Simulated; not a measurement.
# AlNH2 (singlet): correlated methods under varied settings at distance Al1–H3 = 1.875 Å, part 2 of 2

Gaussian basis; the settings change from run to run. The steps go on from the part before.

## (8) BCCD on RHF/6-31G

in.yaml reads:

```yaml
crystal:
  periodic: [false, false, false]
  atoms:
    - {symbol: Al, position_ang: [0.000000, -0.027028, 0.585493]}
    - {symbol: N, position_ang: [0.000000, 0.032206, -1.027393]}
    - {symbol: H, position_ang: [0.000000, 0.114133, 2.455171]}
    - {symbol: H, position_ang: [0.000000, -0.119312, -2.013270]}
basis:
  gaussian: {orbitals: 6-31G}
magnetization: {spin_polarized: false}
correlation: {method: bccd, electrons: outside_noble_gas}
accuracy: high
scf: {lower_state_search: off}
```

The run is started by

```bash
> dft run in.yaml --threads 1 --pin off --events-out ev --progress --plain --max-ram 2393MiB
```

Standard output:

```text
Functional definition: HF
  name "HF"
  cite "Fock, Z. Phys. 61, 126 (1930) doi:10.1007/BF01340294"
  parent pbe
  exchange = exact_x
  correlation = 0
these checks for a lower state are left out or cut short: stability, starts, cluster_reference, orbital_swaps, neighbouring_geometries, increment
584 factors; integrals over basis functions are off by at most 3.4e-9 eV
mean field evaluation 1: about -8086.5007 eV, gradient 4.6e1 eV
mean field evaluation 2: about -8086.5056 eV, gradient 4.6e1 eV
mean field evaluation 4: about -8092.2444 eV, gradient 3.6e0 eV
mean field evaluation 8: about -8092.3085 eV, gradient 2.7e-4 eV
mean field -8092.30854724 eV, -297.3868539475 hartree, gradient 3.2e-8 eV, S^2 0.000000; 0 other end points of the search recorded, 0 dependent functions left out
6 core orbitals not correlated: weight in the atoms' cores, before any rotation towards them, 1.000 or more for the frozen orbitals, at most 0.000 for the correlated occupied ones
reference -8092.30854724 eV, -297.3868539475 hartree; 5, 5 occupied and 15, 15 virtual orbitals, 584 factors
second order -4.68893250 eV of doubles, -0.00000000 eV of singles
cycle   1  -4.46485194 eV  change    2.2e-1 eV  update   1.4e-1
cycle   2  -4.77914236 eV  change   -3.1e-1 eV  update   7.1e-2
cycle   3  -4.91090093 eV  change   -1.3e-1 eV  update   3.3e-2
cycle   4  -4.92740454 eV  change   -1.7e-2 eV  update   1.1e-2
cycle   5  -4.93479735 eV  change   -7.4e-3 eV  update   4.0e-3
cycle   6  -4.93654840 eV  change   -1.8e-3 eV  update   1.2e-3
cycle   7  -4.93579454 eV  change    7.5e-4 eV  update   4.3e-4
cycle   8  -4.93554028 eV  change    2.5e-4 eV  update   1.3e-4
cycle   9  -4.93564568 eV  change   -1.1e-4 eV  update   4.9e-5
cycle  10  -4.93564686 eV  change   -1.2e-6 eV  update   1.9e-5
cycle  11  -4.93564488 eV  change    2.0e-6 eV  update   8.5e-6
cycle  12  -4.93564874 eV  change   -3.9e-6 eV  update   4.9e-6
cycle  13  -4.93564401 eV  change    4.7e-6 eV  update   2.3e-6
cycle  14  -4.93564536 eV  change   -1.3e-6 eV  update   7.3e-7
cycle  15  -4.93564590 eV  change   -5.4e-7 eV  update   2.0e-7
cycle  16  -4.93564584 eV  change    5.9e-8 eV  update   9.5e-8
cycle  17  -4.93564577 eV  change    6.8e-8 eV  update   4.9e-8
cycle  18  -4.93564473 eV  change    1.0e-6 eV  update   1.9e-7
cycle  19  -4.93564473 eV  change    1.4e-9 eV  update   9.6e-8
cycle  20  -4.93564457 eV  change    1.6e-7 eV  update   4.2e-8
cycle  21  -4.93564451 eV  change    5.5e-8 eV  update   1.7e-8
cycle  22  -4.93564452 eV  change   -7.7e-9 eV  update   7.2e-9
cycle  23  -4.93564452 eV  change   -5.2e-9 eV  update   4.2e-9
cycle  24  -4.93564452 eV  change   3.3e-11 eV  update   1.7e-9
cycle  25  -4.93564453 eV  change   -1.1e-9 eV  update  7.4e-10
Total energy: -8097.24419177 eV, -297.5682355383 hartree
Checks for a lower state left out: stability, starts, cluster_reference, orbital_swaps, neighbouring_geometries, increment
```

Wall time 0.48 s (1 thread of Arm Neoverse V1, shared host).

From the report: correlation -4.9356 eV; largest double amplitude 0.10.

## (9) CISD/def2-SVPD

in.yaml: that of step 8 with these lines changed.

```diff
@@ -8,6 +8,6 @@
 basis:
-  gaussian: {orbitals: 6-31G}
-magnetization: {spin_polarized: false}
-correlation: {method: bccd, electrons: outside_noble_gas}
+  gaussian: {orbitals: def2-SVPD}
+correlation: {active_space: {ras: {orbitals: [5, 0, 49], electrons: 10, max_holes: 2, max_particles: 2}, fixed_orbitals: true}}
 accuracy: high
-scf: {lower_state_search: off}
+scf: {lower_state_search: full}
+output: {forces: true}
```

Launched as before.

Standard output:

```text
Functional definition: HF
  name "HF"
  cite "Fock, Z. Phys. 61, 126 (1930) doi:10.1007/BF01340294"
  parent pbe
  exchange = exact_x
  correlation = 0
1078 factors; integrals over basis functions are off by at most 3.7e-9 eV
mean field evaluation 1: about -8084.9700 eV, gradient 4.7e1 eV
mean field evaluation 2: about -8084.9743 eV, gradient 4.7e1 eV
mean field evaluation 4: about -8090.7025 eV, gradient 3.5e0 eV
mean field evaluation 8: about -8090.7714 eV, gradient 2.3e-4 eV
mean field -8090.77137337 eV, -297.3303638495 hartree, gradient 1.3e-8 eV, S^2 0.000000; 0 other end points of the search recorded, 0 dependent functions left out
reference -8090.77137337 eV, -297.3303638495 hartree; 11, 11 occupied and 49, 49 virtual orbitals, 1078 factors
state -8097.48668216 eV, -297.5771468957 hartree
the calculation of the forces begins
mean field evaluation 16: about -8090.7714 eV, gradient 1.3e-8 eV
Total energy: -8097.48668216 eV, -297.5771468957 hartree
Atom 0 at     0.000000    -0.027028     0.585493 Å, force     0.000000     0.241208     3.434271 eV/Å
Atom 1 at     0.000000     0.032206    -1.027393 Å, force    -0.000000    -0.018990    -0.481865 eV/Å
Atom 2 at     0.000000     0.114133     2.455171 Å, force     0.000000    -0.228233    -2.808538 eV/Å
Atom 3 at     0.000000    -0.119312    -2.013270 Å, force     0.000000     0.006014    -0.143868 eV/Å
Dipole moment:     0.000000    -0.080478     0.520963 e Å
```

Run time: 4.7 s. Hardware: 1 thread of Arm Neoverse V1, shared host; peak memory 0.35 GiB.

From the report: 44,012 determinants.

## (10) CISD/def2-SVP

in.yaml reads:

```yaml
crystal:
  periodic: [false, false, false]
  atoms:
    - {symbol: Al, position_ang: [0.000000, -0.027028, 0.585493]}
    - {symbol: N, position_ang: [0.000000, 0.032206, -1.027393]}
    - {symbol: H, position_ang: [0.000000, 0.114133, 2.455171]}
    - {symbol: H, position_ang: [0.000000, -0.119312, -2.013270]}
basis:
  gaussian: {orbitals: def2-SVP}
correlation: {active_space: {ras: {orbitals: [5, 0, 31], electrons: 10, max_holes: 2, max_particles: 2}, fixed_orbitals: true}}
accuracy: high
output: {forces: true}
```

Same command.

Standard output:

```text
Functional definition: HF
  name "HF"
  cite "Fock, Z. Phys. 61, 126 (1930) doi:10.1007/BF01340294"
  parent pbe
  exchange = exact_x
  correlation = 0
787 factors; integrals over basis functions are off by at most 4.3e-9 eV
mean field evaluation 1: about -8084.6423 eV, gradient 4.7e1 eV
mean field evaluation 2: about -8084.6464 eV, gradient 4.7e1 eV
mean field evaluation 4: about -8090.3989 eV, gradient 3.9e0 eV
mean field evaluation 8: about -8090.4702 eV, gradient 2.1e-4 eV
mean field -8090.47021898 eV, -297.3192966297 hartree, gradient 2.2e-8 eV, S^2 0.000000; 0 other end points of the search recorded, 0 dependent functions left out
reference -8090.47021898 eV, -297.3192966297 hartree; 11, 11 occupied and 31, 31 virtual orbitals, 787 factors
state -8096.87992512 eV, -297.5548489858 hartree
the calculation of the forces begins
mean field evaluation 16: about -8090.4702 eV, gradient 2.2e-8 eV
Total energy: -8096.87992512 eV, -297.5548489858 hartree
Atom 0 at     0.000000    -0.027028     0.585493 Å, force     0.000000     0.235435     2.934955 eV/Å
Atom 1 at     0.000000     0.032206    -1.027393 Å, force    -0.000000    -0.046841     0.055570 eV/Å
Atom 2 at     0.000000     0.114133     2.455171 Å, force    -0.000000    -0.211783    -2.827003 eV/Å
Atom 3 at     0.000000    -0.119312    -2.013270 Å, force     0.000000     0.023189    -0.163522 eV/Å
Dipole moment:    -0.000000    -0.081477     0.325131 e Å
```

Wall time 1.5 s (1 thread of Arm Neoverse V1, shared host).

From the report: 17,756 determinants.

## (11) All runs side by side

```
                                                       level         correlated  functions  energy (eV)    time
                                          BCCD on RHF/6-31G*            valence         38   -8099.8945  0.39 s
                                      BCCD on RHF/def2-mTZVP            valence         47   -8101.1232  0.51 s
MRCISD+Q(relaxed)(8,5)/STO-3G (excited root 1 of an average)            valence         16   -7993.3669  0.75 s
                                      CCSD(T) on UHF/cc-pVDZ            valence         42   -8101.1023   2.9 s
                                        CCSD(T) on UHF/6-31G  outside noble gas         26   -8097.5279  0.42 s
                                        NEVPT2(10,5)/cc-pVDZ  outside noble gas         42   -8099.1516  0.48 s
                                           BCCD on RHF/6-31G  outside noble gas         26   -8097.2442  0.48 s
                                              CISD/def2-SVPD  outside noble gas         60   -8097.4867   4.7 s
                                               CISD/def2-SVP  outside noble gas         42   -8096.8799   1.5 s
```

## (12) Outcome

The summary covers parts 1 to 2.

| quantity | value |
| --- | --- |
| runs | 9 |
| quickest | BCCD on RHF/6-31G*, 0.39 s |
| slowest | CISD/def2-SVPD, 4.7 s |

What this shows: Total energies in different bases, with other cores or another treatment of relativity can't be set against each other. CISD/def2-SVPD took 12 times as long as BCCD on RHF/6-31G*; the jobs differ in more than the method.
